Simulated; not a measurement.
SrTe (rock salt, space group No. 225) is relaxed with r²SCAN in a plane-wave PAW code. What lattice parameters of the conventional cell result?

a = 6.706 Å.

Is it a metal or does it have a gap at this level?

A gap of 2.17 eV, indirect.

Measured, for comparison: a (Å) 6.659 [temperature not stated; as given in S. C. Rakesh Roshan, N. Yedukondalu, Rajmohan Muthaiah et al., ACS Applied Energy Materials (2021), arXiv:2110.13857] against 6.706. The calculation is for a static lattice.

Space group Fm-3m (rock salt). Symmetry was held in the r²SCAN relaxation. Scalar-relativistic: spin–orbit coupling is off unless named, which matters more the heavier the elements.

Potentials: the later of the program's two PAW sets.
